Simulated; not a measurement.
**B₂H+ (triplet): correlated methods under varied settings**

What do other methods and options give for B₂H+ (triplet) at this geometry, and how long do they take?

Computed with an electronic-structure code, Gaussian basis. Level: the settings change from run to run.

16 further runs of the same task are left out: 4 for a known fault of the program, 2 that didn't finish, 10 set aside as unsound or not needed.

**1. What is computed**

The geometry is a PBE0/def2-TZVP stationary point (not a proven minimum) of the parent state, kept for this charge and spin.

3 atoms, charge 1, spin multiplicity 3.

Atoms are counted from 1 here; the program's logs count them from 0.

Bond lengths: B1–B2 1.523 Å, B1–H3 1.177 Å. Angles: B2–B1–H3 180.0°.

**2. MRCISD+Q(4,7)/def2-SVP**

The input, in.yaml:

```yaml
crystal:
  periodic: [false, false, false]
  atoms:
    - {symbol: B, position_ang: [0.000000, 0.000000, 0.115089]}
    - {symbol: B, position_ang: [0.000000, 0.000000, -1.407623]}
    - {symbol: H, position_ang: [0.000000, 0.000000, 1.292533]}
basis:
  gaussian: {orbitals: def2-SVP}
total_charge: 1
magnetization: {spin_polarized: false, initial_magnetization: 2}
correlation: {method: fic_mrcisd_q, electrons: outside_noble_gas, active_space: {window: {electrons: 4, orbitals: 7}, states: [{multiplicity: 3, weights: [1, 1, 1, 0.5]}], root: 3}}
```

Command:

```
$ dft run in.yaml --threads 1 --pin off --events-out ev --progress --plain --max-ram 2393MiB
```

The log of the run:

```text
Functional definition: HF
  name "HF"
  cite "Fock, Z. Phys. 61, 126 (1930) doi:10.1007/BF01340294"
  parent pbe
  exchange = exact_x
  correlation = 0
562 factors; integrals over basis functions are off by at most 1.8e-7 eV
mean field evaluation 1: about -1343.6921 eV, gradient 9.6e0 eV
mean field evaluation 2: about -1343.6946 eV, gradient 9.6e0 eV
mean field evaluation 4: about -1344.9877 eV, gradient 1.0e0 eV
mean field evaluation 8: about -1345.0164 eV, gradient 2.2e-3 eV
mean field evaluation 16: about -1345.0164 eV, gradient 1.1e-6 eV
mean field -1345.01638987 eV, -49.4284406428 hartree, gradient 3.7e-6 eV, S^2 2.000000; 2 other end points of the search recorded, 0 dependent functions left out
reference -1345.01638987 eV, -49.4284406428 hartree; 6, 4 occupied and 27, 29 virtual orbitals, 562 factors
state -1345.84023039 eV, -49.4587162234 hartree
state -1345.83625678 eV, -49.4585701962 hartree
state -1344.24837587 eV, -49.4002166490 hartree
state -1339.94764906 eV, -49.2421678538 hartree
contracted CI cycle   1: correlation 0.00000000 eV, 0.0000000000 hartree, residual 1.10e1 eV
contracted CI cycle   2: correlation -1.93144658 eV, -0.0709793525 hartree, residual 2.12e0 eV
contracted CI cycle   3: correlation -2.00933740 eV, -0.0738417875 hartree, residual 5.30e-1 eV
contracted CI cycle   4: correlation -2.01459399 eV, -0.0740349637 hartree, residual 1.58e-1 eV
contracted CI cycle   5: correlation -2.01504799 eV, -0.0740516477 hartree, residual 5.18e-2 eV
contracted CI cycle   6: correlation -2.01509635 eV, -0.0740534249 hartree, residual 1.57e-2 eV
contracted CI cycle   7: correlation -2.01510087 eV, -0.0740535912 hartree, residual 4.66e-3 eV
contracted CI cycle   8: correlation -2.01510131 eV, -0.0740536073 hartree, residual 1.61e-3 eV
contracted CI cycle   9: correlation -2.01510136 eV, -0.0740536092 hartree, residual 5.80e-4 eV
state -1345.84023039 eV, -49.4587162234 hartree; corrected -1347.93854409 eV, -49.5358278296 hartree
contracted CI cycle   1: correlation 0.00000000 eV, 0.0000000000 hartree, residual 1.10e1 eV
contracted CI cycle   2: correlation -1.94147693 eV, -0.0713479611 hartree, residual 2.11e0 eV
contracted CI cycle   3: correlation -2.01784921 eV, -0.0741545907 hartree, residual 5.39e-1 eV
contracted CI cycle   4: correlation -2.02343812 eV, -0.0743599792 hartree, residual 1.72e-1 eV
contracted CI cycle   5: correlation -2.02398783 eV, -0.0743801808 hartree, residual 5.91e-2 eV
contracted CI cycle   6: correlation -2.02405136 eV, -0.0743825157 hartree, residual 1.89e-2 eV
contracted CI cycle   7: correlation -2.02405785 eV, -0.0743827541 hartree, residual 5.49e-3 eV
contracted CI cycle   8: correlation -2.02405842 eV, -0.0743827751 hartree, residual 1.66e-3 eV
contracted CI cycle   9: correlation -2.02405848 eV, -0.0743827770 hartree, residual 5.48e-4 eV
state -1345.83625678 eV, -49.4585701962 hartree; corrected -1347.94349808 eV, -49.5360098854 hartree
contracted CI cycle   1: correlation 0.00000000 eV, 0.0000000000 hartree, residual 1.13e1 eV
contracted CI cycle   2: correlation -2.12168307 eV, -0.0779704148 hartree, residual 2.11e0 eV
contracted CI cycle   3: correlation -2.20659600 eV, -0.0810909072 hartree, residual 6.09e-1 eV
contracted CI cycle   4: correlation -2.21527436 eV, -0.0814098311 hartree, residual 2.39e-1 eV
contracted CI cycle   5: correlation -2.21673494 eV, -0.0814635064 hartree, residual 1.17e-1 eV
contracted CI cycle   6: correlation -2.21707699 eV, -0.0814760767 hartree, residual 5.54e-2 eV
contracted CI cycle   7: correlation -2.21714777 eV, -0.0814786778 hartree, residual 2.13e-2 eV
contracted CI cycle   8: correlation -2.21715694 eV, -0.0814790148 hartree, residual 7.15e-3 eV
contracted CI cycle   9: correlation -2.21715793 eV, -0.0814790511 hartree, residual 2.34e-3 eV
contracted CI cycle  10: correlation -2.21715804 eV, -0.0814790550 hartree, residual 7.63e-4 eV
state -1344.24837587 eV, -49.4002166490 hartree; corrected -1346.58275061 eV, -49.4860033384 hartree
contracted CI cycle   1: correlation 0.00000000 eV, 0.0000000000 hartree, residual 1.12e1 eV
contracted CI cycle   2: correlation -2.16539479 eV, -0.0795767908 hartree, residual 2.25e0 eV
contracted CI cycle   3: correlation -2.26797933 eV, -0.0833467029 hartree, residual 6.81e-1 eV
contracted CI cycle   4: correlation -2.27946602 eV, -0.0837688311 hartree, residual 2.94e-1 eV
contracted CI cycle   5: correlation -2.28190524 eV, -0.0838584709 hartree, residual 1.53e-1 eV
contracted CI cycle   6: correlation -2.28266424 eV, -0.0838863636 hartree, residual 8.27e-2 eV
contracted CI cycle   7: correlation -2.28284951 eV, -0.0838931721 hartree, residual 3.41e-2 eV
contracted CI cycle   8: correlation -2.28287581 eV, -0.0838941386 hartree, residual 1.23e-2 eV
contracted CI cycle   9: correlation -2.28287902 eV, -0.0838942566 hartree, residual 4.20e-3 eV
contracted CI cycle  10: correlation -2.28287945 eV, -0.0838942722 hartree, residual 1.61e-3 eV
contracted CI cycle  11: correlation -2.28287951 eV, -0.0838942746 hartree, residual 6.53e-4 eV
state -1339.94764906 eV, -49.2421678538 hartree; corrected -1342.37776243 eV, -49.3314728729 hartree
state -1345.47406158 eV, -49.4452597678 hartree
state -1345.47406158 eV, -49.4452597678 hartree
state -1343.67743715 eV, -49.3792350380 hartree
state -1339.40700893 eV, -49.2222996955 hartree
contracted CI cycle   1: correlation 0.00000000 eV, 0.0000000000 hartree, residual 1.14e1 eV
contracted CI cycle   2: correlation -2.22343104 eV, -0.0817095838 hartree, residual 2.27e0 eV
contracted CI cycle   3: correlation -2.32515795 eV, -0.0854479785 hartree, residual 7.20e-1 eV
contracted CI cycle   4: correlation -2.33547984 eV, -0.0858273010 hartree, residual 2.38e-1 eV
contracted CI cycle   5: correlation -2.33642638 eV, -0.0858620857 hartree, residual 7.88e-2 eV
contracted CI cycle   6: correlation -2.33652826 eV, -0.0858658297 hartree, residual 2.48e-2 eV
contracted CI cycle   7: correlation -2.33653823 eV, -0.0858661961 hartree, residual 7.10e-3 eV
contracted CI cycle   8: correlation -2.33653901 eV, -0.0858662247 hartree, residual 1.91e-3 eV
contracted CI cycle   9: correlation -2.33653906 eV, -0.0858662268 hartree, residual 5.32e-4 eV
contracted CI cycle   1: correlation 0.00000000 eV, 0.0000000000 hartree, residual 1.14e1 eV
contracted CI cycle   2: correlation -2.22343104 eV, -0.0817095838 hartree, residual 2.27e0 eV
contracted CI cycle   3: correlation -2.32515795 eV, -0.0854479785 hartree, residual 7.20e-1 eV
contracted CI cycle   4: correlation -2.33547984 eV, -0.0858273010 hartree, residual 2.38e-1 eV
contracted CI cycle   5: correlation -2.33642638 eV, -0.0858620857 hartree, residual 7.88e-2 eV
contracted CI cycle   6: correlation -2.33652826 eV, -0.0858658297 hartree, residual 2.48e-2 eV
contracted CI cycle   7: correlation -2.33653823 eV, -0.0858661961 hartree, residual 7.10e-3 eV
contracted CI cycle   8: correlation -2.33653901 eV, -0.0858662247 hartree, residual 1.91e-3 eV
contracted CI cycle   9: correlation -2.33653906 eV, -0.0858662268 hartree, residual 5.32e-4 eV
state -1345.47406158 eV, -49.4452597678 hartree; corrected -1347.93604791 eV, -49.5357360969 hartree
state -1345.47406158 eV, -49.4452597678 hartree; corrected -1347.93604791 eV, -49.5357360969 hartree
contracted CI cycle   1: correlation 0.00000000 eV, 0.0000000000 hartree, residual 1.19e1 eV
contracted CI cycle   2: correlation -2.55934912 eV, -0.0940543452 hartree, residual 2.54e0 eV
contracted CI cycle   3: correlation -2.69197380 eV, -0.0989282126 hartree, residual 8.44e-1 eV
contracted CI cycle   4: correlation -2.71031076 eV, -0.0996020832 hartree, residual 3.34e-1 eV
contracted CI cycle   5: correlation -2.71282369 eV, -0.0996944319 hartree, residual 1.33e-1 eV
contracted CI cycle   6: correlation -2.71318198 eV, -0.0997075986 hartree, residual 4.92e-2 eV
contracted CI cycle   7: correlation -2.71322761 eV, -0.0997092755 hartree, residual 1.63e-2 eV
contracted CI cycle   8: correlation -2.71323205 eV, -0.0997094387 hartree, residual 4.52e-3 eV
contracted CI cycle   9: correlation -2.71323240 eV, -0.0997094515 hartree, residual 1.36e-3 eV
contracted CI cycle  10: correlation -2.71323243 eV, -0.0997094527 hartree, residual 4.40e-4 eV
state -1343.67743715 eV, -49.3792350380 hartree; corrected -1346.61826182 eV, -49.4873083511 hartree
contracted CI cycle   1: correlation 0.00000000 eV, 0.0000000000 hartree, residual 1.13e1 eV
contracted CI cycle   2: correlation -2.39265125 eV, -0.0879283115 hartree, residual 2.22e0 eV
contracted CI cycle   3: correlation -2.51654301 eV, -0.0924812500 hartree, residual 9.27e-1 eV
contracted CI cycle   4: correlation -2.55151659 eV, -0.0937665051 hartree, residual 6.37e-1 eV
contracted CI cycle   5: correlation -2.56739776 eV, -0.0943501276 hartree, residual 4.05e-1 eV
contracted CI cycle   6: correlation -2.57145127 eV, -0.0944990912 hartree, residual 1.58e-1 eV
contracted CI cycle   7: correlation -2.57195616 eV, -0.0945176456 hartree, residual 5.41e-2 eV
contracted CI cycle   8: correlation -2.57201318 eV, -0.0945197409 hartree, residual 1.83e-2 eV
contracted CI cycle   9: correlation -2.57201925 eV, -0.0945199642 hartree, residual 5.97e-3 eV
contracted CI cycle  10: correlation -2.57201989 eV, -0.0945199874 hartree, residual 1.96e-3 eV
contracted CI cycle  11: correlation -2.57201995 eV, -0.0945199898 hartree, residual 6.62e-4 eV
state -1339.40700893 eV, -49.2222996955 hartree; corrected -1342.26040269 eV, -49.3271599820 hartree
state -1345.84023039 eV, -49.4587162234 hartree; corrected -1347.93854409 eV, -49.5358278296 hartree
state -1345.83625678 eV, -49.4585701962 hartree; corrected -1347.94349808 eV, -49.5360098854 hartree
state -1344.24837587 eV, -49.4002166490 hartree; corrected -1346.58275061 eV, -49.4860033384 hartree
state -1339.94764906 eV, -49.2421678538 hartree; corrected -1342.37776243 eV, -49.3314728729 hartree
1 active orbitals were swapped for others, from the solution at -1344.09400514 eV, -49.3945436291 hartree to that at -1344.54239609 eV, -49.4110216926 hartree; typed "places" are swapped only where nearly empty or full, and so, without "given_window_search", are "orbital_numbers", "shells" and a window whose orbitals a file names under [Active]
Total energy: -1342.37776243 eV, -49.3314728729 hartree
```

Wall time 15 s (1 thread of Intel Xeon at 2.50GHz, shared host).

From the report: 108 determinants; active occupations (of the averaged states) 1.94, 0.73, 0.58, 0.57, 0.14, 0.01, 0.01.

**3. CCSDT(Q) on UHF/def2-SVP**

The input, in.yaml:

```yaml
crystal:
  periodic: [false, false, false]
  atoms:
    - {symbol: B, position_ang: [0.000000, 0.000000, 0.115089]}
    - {symbol: B, position_ang: [0.000000, 0.000000, -1.407623]}
    - {symbol: H, position_ang: [0.000000, 0.000000, 1.292533]}
basis:
  gaussian: {orbitals: def2-SVP}
total_charge: 1
magnetization: {spin_polarized: true, initial_magnetization: 2}
correlation: {method: ccsdt_q, electrons: valence}
accuracy: high
scf: {lower_state_search: full}
```

The command is unchanged.

The log of the run (excerpt; [...] marks lines left out):

```text
Functional definition: HF
  name "HF"
  cite "Fock, Z. Phys. 61, 126 (1930) doi:10.1007/BF01340294"
  parent pbe
[...]
653 factors; integrals over basis functions are off by at most 2.4e-9 eV
[...]
mean field -1345.05359335 eV, -49.4298078455 hartree, gradient 2.1e-8 eV, S^2 2.002605; 7 other end points of the search recorded, 0 dependent functions left out
determinant -1345.05359335 eV, -49.4298078455 hartree, with singles and doubles -1347.85480228 eV, -49.5327503749 hartree
determinant -1343.28351619 eV, -49.3647587097 hartree, with singles and doubles -1346.40046241 eV, -49.4793043704 hartree
2 core orbitals not correlated: weight in the atoms' cores, before any rotation towards them, 1.000 or more for the frozen orbitals, at most 0.000 for the correlated occupied ones
reference -1345.05359335 eV, -49.4298078455 hartree; 4, 2 occupied and 27, 29 virtual orbitals, 653 factors
second order -2.12786290 eV of doubles, -0.00000000 eV of singles
cycle   1  -2.58741198 eV  change   -4.6e-1 eV  update   5.5e-2
[...]
cycle  27  -2.88062735 eV  change   1.0e-10 eV  update  4.1e-10
perturbative correction -0.00191813 eV, -0.0000704898 hartree
Total energy: -1347.93613882 eV, -49.5357394379 hartree
```

It took 12 s on 1 thread of Intel Xeon at 2.50GHz, shared host.

From the report: ⟨S²⟩ of the determinant 2.003 (pure triplet: 2.00); correlation -2.8825 eV; T1 0.017; largest double amplitude 0.08.

**4. MP2 on ROHF/def2-mTZVP**

The input, in.yaml:

```yaml
crystal:
  periodic: [false, false, false]
  atoms:
    - {symbol: B, position_ang: [0.000000, 0.000000, 0.115089]}
    - {symbol: B, position_ang: [0.000000, 0.000000, -1.407623]}
    - {symbol: H, position_ang: [0.000000, 0.000000, 1.292533]}
basis:
  gaussian: {orbitals: def2-mTZVP}
total_charge: 1
magnetization: {spin_polarized: false, initial_magnetization: 2}
correlation: {method: mp2, electrons: all}
```

Launched as before.

The log of the run:

```text
Functional definition: HF
  name "HF"
  cite "Fock, Z. Phys. 61, 126 (1930) doi:10.1007/BF01340294"
  parent pbe
  exchange = exact_x
  correlation = 0
387 factors; integrals over basis functions are off by at most 9.6e-4 eV
mean field evaluation 1: about -1345.0690 eV, gradient 1.0e1 eV
mean field evaluation 2: about -1345.0708 eV, gradient 1.0e1 eV
mean field evaluation 4: about -1346.4665 eV, gradient 1.2e0 eV
mean field evaluation 8: about -1346.5032 eV, gradient 9.3e-2 eV
mean field evaluation 16: about -1346.5033 eV, gradient 1.4e-1 eV
mean field -1346.50335870 eV, -49.4830857393 hartree, gradient 1.1e-6 eV, S^2 2.000000; 2 other end points of the search recorded, 0 dependent functions left out
mean field evaluation 32: about -1346.5330 eV, gradient 1.2e-1 eV
reference -1346.50335870 eV, -49.4830857393 hartree; 6, 4 occupied and 35, 37 virtual orbitals, 387 factors
second order -2.92413725 eV of doubles, -0.02147195 eV of singles
Total energy: -1349.44896789 eV, -49.5913348808 hartree
```

Wall time 0.8 s (1 thread of Intel Xeon at 2.50GHz, shared host).

**5. HF/aug-cc-pVDZ**

in.yaml: that of step 4 with these lines changed.

```diff
@@ -7,5 +7,6 @@
 basis:
-  gaussian: {orbitals: def2-mTZVP}
+  gaussian: {orbitals: aug-cc-pVDZ, fitting: {mean_field: def2-universal-jkfit}}
 total_charge: 1
 magnetization: {spin_polarized: false, initial_magnetization: 2}
-correlation: {method: mp2, electrons: all}
+hamiltonian: {xc: hf}
+output: {orbitals: {seedname: orbitals}}
```

The command is unchanged.

The log of the run:

```text
Functional definition: HF
  name "HF"
  cite "Fock, Z. Phys. 61, 126 (1930) doi:10.1007/BF01340294"
  parent pbe
  exchange = exact_x
  correlation = 0
168 factors; integrals over basis functions are off by at most 2.3e-1 eV
mean field evaluation 1: about -1344.9298 eV, gradient 1.0e1 eV
mean field evaluation 2: about -1346.1133 eV, gradient 3.7e0 eV
mean field evaluation 4: about -1346.3472 eV, gradient 6.4e-1 eV
mean field evaluation 8: about -1298.5813 eV, gradient 8.0e1 eV
mean field -1346.35479554 eV, -49.4776261439 hartree, gradient 1.0e-5 eV, S^2 2.000000; 0 other end points of the search recorded, 0 dependent functions left out
reference -1346.35479554 eV, -49.4776261439 hartree; 6, 4 occupied and 49, 51 virtual orbitals, 168 factors
Total energy: -1346.35479554 eV, -49.4776261439 hartree
```

It took 0.34 s on 1 thread of Intel Xeon at 2.50GHz, shared host.

**6. BCCD on ROHF/6-31G***

The input, in.yaml:

```yaml
crystal:
  periodic: [false, false, false]
  atoms:
    - {symbol: B, position_ang: [0.000000, 0.000000, 0.115089]}
    - {symbol: B, position_ang: [0.000000, 0.000000, -1.407623]}
    - {symbol: H, position_ang: [0.000000, 0.000000, 1.292533]}
basis:
  gaussian: {orbitals: "6-31G*"}
total_charge: 1
magnetization: {spin_polarized: false, initial_magnetization: 2}
correlation: {method: bccd, electrons: outside_noble_gas}
accuracy: high
output: {forces: true}
```

Launched as before.

The log of the run (excerpt; [...] marks lines left out):

```text
Functional definition: HF
  name "HF"
  cite "Fock, Z. Phys. 61, 126 (1930) doi:10.1007/BF01340294"
  parent pbe
[...]
596 factors; integrals over basis functions are off by at most 2.8e-9 eV
[...]
mean field -1346.26588518 eV, -49.4743587486 hartree, gradient 3.7e-8 eV, S^2 2.000000; 3 other end points of the search recorded, 0 dependent functions left out
[...]
determinant -1346.26588518 eV, -49.4743587486 hartree, with singles and doubles -1348.99077923 eV, -49.5744967578 hartree
determinant -1344.26720427 eV, -49.4009085799 hartree, with singles and doubles -1347.50189716 eV, -49.5197813509 hartree
2 core orbitals not correlated: weight in the atoms' cores, before any rotation towards them, 1.000 or more for the frozen orbitals, at most 0.000 for the correlated occupied ones
reference -1346.26588518 eV, -49.4743587486 hartree; 4, 2 occupied and 26, 28 virtual orbitals, 596 factors
second order -2.08319384 eV of doubles, -0.02376882 eV of singles
cycle   1  -2.71731751 eV  change   -1.3e-1 eV  update   1.8e-2
[...]
cycle  21  -2.73543013 eV  change  -1.1e-12 eV  update  3.3e-10
[...]
Total energy: -1349.00131531 eV, -49.5748839515 hartree
Atom 0 at     0.000000     0.000000     0.115089 Å, force    -0.000000     0.000000     3.355741 eV/Å
Atom 1 at     0.000000     0.000000    -1.407623 Å, force    -0.000000    -0.000000    -3.348859 eV/Å
Atom 2 at     0.000000     0.000000     1.292533 Å, force     0.000000    -0.000000    -0.006882 eV/Å
Dipole moment:     0.000000     0.000000     0.023459 e Å
```

Wall time 6 s (1 thread of Intel Xeon at 2.50GHz, shared host).

From the report: correlation -2.7354 eV; largest double amplitude 0.07.

**7. MRCISD+Q(relaxed)(4,3)/STO-3G**

The input, in.yaml:

```yaml
crystal:
  periodic: [false, false, false]
  atoms:
    - {symbol: B, position_ang: [0.000000, 0.000000, 0.115089]}
    - {symbol: B, position_ang: [0.000000, 0.000000, -1.407623]}
    - {symbol: H, position_ang: [0.000000, 0.000000, 1.292533]}
basis:
  gaussian: {orbitals: STO-3G}
total_charge: 1
magnetization: {spin_polarized: false, initial_magnetization: 2}
correlation: {method: fic_mrcisd_q_relaxed, electrons: all, active_space: {window: {electrons: 4, orbitals: 3}}}
scf: {lower_state_search: off}
```

The command is unchanged.

The log of the run (excerpt; [...] marks lines left out):

```text
Functional definition: HF
  name "HF"
  cite "Fock, Z. Phys. 61, 126 (1930) doi:10.1007/BF01340294"
  parent pbe
[...]
137 factors; integrals over basis functions are off by at most 2.4e-4 eV
[...]
mean field -1329.81902650 eV, -48.8699478400 hartree, gradient 6.2e-7 eV, S^2 2.000000; 0 other end points of the search recorded, 0 dependent functions left out
reference -1329.81902650 eV, -48.8699478400 hartree; 6, 4 occupied and 5, 7 virtual orbitals, 137 factors
state -1329.81902650 eV, -48.8699478400 hartree
contracted CI cycle   1: correlation 0.00000000 eV, 0.0000000000 hartree, residual 8.15e0 eV
contracted CI cycle   2: correlation -1.48072466 eV, -0.0544156275 hartree, residual 1.99e0 eV
contracted CI cycle   3: correlation -1.54747809 eV, -0.0568687709 hartree, residual 8.68e-1 eV
contracted CI cycle   4: correlation -1.55498947 eV, -0.0571448091 hartree, residual 2.66e-1 eV
contracted CI cycle   5: correlation -1.55643685 eV, -0.0571979992 hartree, residual 1.24e-1 eV
contracted CI cycle   6: correlation -1.55669548 eV, -0.0572075037 hartree, residual 6.25e-2 eV
contracted CI cycle   7: correlation -1.55674623 eV, -0.0572093686 hartree, residual 2.51e-2 eV
contracted CI cycle   8: correlation -1.55675419 eV, -0.0572096611 hartree, residual 7.87e-3 eV
contracted CI cycle   9: correlation -1.55675514 eV, -0.0572096964 hartree, residual 2.91e-3 eV
contracted CI cycle  10: correlation -1.55675526 eV, -0.0572097008 hartree, residual 1.35e-3 eV
state -1329.81902650 eV, -48.8699478400 hartree; corrected -1331.45273114 eV, -48.9299853782 hartree
WARN: 1 active orbitals are nearly empty or full. The corrections depend on them more than the energy does, and are more stable in an active space without them
Total energy: -1331.45273114 eV, -48.9299853782 hartree
Checks for a lower state left out: stability, starts, cluster_reference, orbital_swaps, neighbouring_geometries, increment
```

Run time: 0.74 s. Hardware: 1 thread of Intel Xeon at 2.50GHz, shared host.

From the report: 4 determinants; active occupations 2.00, 1.00, 1.00. The report marks this result as in doubt.

(Part 1 of 2 ends here.)
